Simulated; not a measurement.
We consider fcc Rh, described by HSE06 (PAW).

Run with plane-wave cutoff 520 eV, 16×16×16 k mesh, Fermi–Dirac smearing of a width set by the program, no spin polarisation, scalar-relativistic PAW data made under PBE.

Computed at the level's own relaxed cell.

Elastic tensor (GPa, Voigt notation, ions relaxed):

```
  473.2   201.2   201.2     0.0     0.0     0.0
  201.2   473.2   201.2     0.0     0.0     0.0
  201.2   201.2   473.2     0.0     0.0     0.0
    0.0     0.0     0.0   203.2     0.0     0.0
    0.0     0.0     0.0     0.0   203.2     0.0
    0.0     0.0     0.0     0.0     0.0   203.2
```

Task: Work out the Voigt, Reuss and Hill averages of the bulk and shear moduli, Young's modulus and Poisson's ratio from the printed constants.

Result: K_V = [C11 + C22 + C33 + 2(C12 + C13 + C23)]/9 = [1419.6 + 2 × 603.6]/9 = 291.9 GPa. G_V = [1419.6 − 603.6 + 3 × 609.6]/15 = 176.3 GPa. From the compliances S = C⁻¹, K_R = 291.9 and G_R = 169.7 GPa. Hill means: K = 291.9, G = 173.0 GPa. E = 9KG/(3K + G) = 433 GPa, ν = (3K − 2G)/(6K + 2G) = 0.25, K/G = 1.69.

Measured, for comparison: elastic constant C11 413 GPa, elastic constant C12 194 GPa, elastic constant C44 184 GPa (temperature not stated, no zero-point or thermal correction; as tabulated in Mehl and Papaconstantopoulos (1996), arXiv:mtrl-th/9602003). Computed (rounded) less measured: elastic constant C11 +15 %, elastic constant C12 +4 %, elastic constant C44 +10 %. A static lattice is as a rule a little smaller and stiffer than an uncorrected measurement, which can account for part of this.

Note: hybrids on metals are sensitive to the k mesh.

Computed values are for the static lattice.
